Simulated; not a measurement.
## MnBr2: computed property card

MnBr₂:
```cif
data_Br2Mn
_chemical_formula_sum 'Mn1 Br2'
_space_group_name_H-M_alt 'P 1'
_space_group_IT_number 1
_cell_length_a 3.84955
_cell_length_b 3.84955
_cell_length_c 6.30699
_cell_angle_alpha 90.000
_cell_angle_beta 90.000
_cell_angle_gamma 120.000
loop_
_space_group_symop_operation_xyz
  'x, y, z'
loop_
_atom_site_label
_atom_site_type_symbol
_atom_site_fract_x
_atom_site_fract_y
_atom_site_fract_z
_atom_site_occupancy
Mn1 Mn 0.00000 0.00000 0.00000 1
Br1 Br 0.33333 0.66667 0.23942 1
Br2 Br 0.66667 0.33333 0.76058 1
```
The run is spin-polarised; directions of the spins, atom by atom: ↑ 0 0.

Space group P-3m1 (No. 164), CdI2 type; conventional cell a = b = 3.8495 Å, c = 6.3070 Å, α = β = 90.00°, γ = 120.00°.

Method: DFT-r²SCAN+D4 with PAW potentials. Structure relaxed to zero pressure with the same functional. Other levels are named where they apply.

**Cell and energy**

Volume per atom: 26.98 Å³
Density: 4.41 g/cm³
Formation energy from the elements (no fitted shifts): -1244 meV/atom

**Electronic structure**

Band gap: 2.56 eV (indirect)
Valence-band maximum: at A
Conduction-band minimum: at M (3 equivalent valleys)
Smallest direct gap on the standard path: 2.66 eV
Electron effective mass: 0.57, 3.0, 16 mₑ (principal values)

**Magnetism**

Magnetic order: ferromagnetic
Net moment: 1.67 μB per atom

**Mechanics**

* **Bulk modulus (Birch–Murnaghan fit)**: 16.5 GPa
* **Pressure derivative B′**: 11.7

**Charges**

Bader charges: Mn +1.33, Br -0.66 e

Measured values beside these (the calculation is for a static lattice, so differences also hold thermal and zero-point effects unless the basis says static lattice):

| quantity | measured | r²SCAN+D4 | basis and source |
|---|---|---|---|
| ΔH_f (eV/atom) | -1.33 | -1.24 | room temperature; 298 K; as given in Amanda Wang, Ryan Kingsbury, Matthew McDermott et al., Scientific Reports (2021), doi:10.1038/s41598-021-94550-5 |

The workflow started from a Materials Project entry (that database holds measured and hypothetical structures alike); the Crystallography Open Database files this formula in space group No. 164, but the cells were not matched. Its standing as an ambient phase is unchecked. The cell was relaxed with r²SCAN+D4 under the symmetry of its start; whether a distortion lowers the energy is not shown. Magnetic state: ferromagnetic, chosen from 5 collinear starts compared on coarse meshes (ties went to the first, and starts can fall back to one state), not a proven ground state. Other orbital occupations within this spin state were not tried. No Hubbard U is applied. The references are the lowest solids computed at this level, not always the standard phases. The manganese reference at this level is a Cmcm phase, not α-Mn. Scalar-relativistic: spin–orbit coupling is off unless named, which matters more the heavier the elements.

Potentials: the later of the program's two PAW sets.
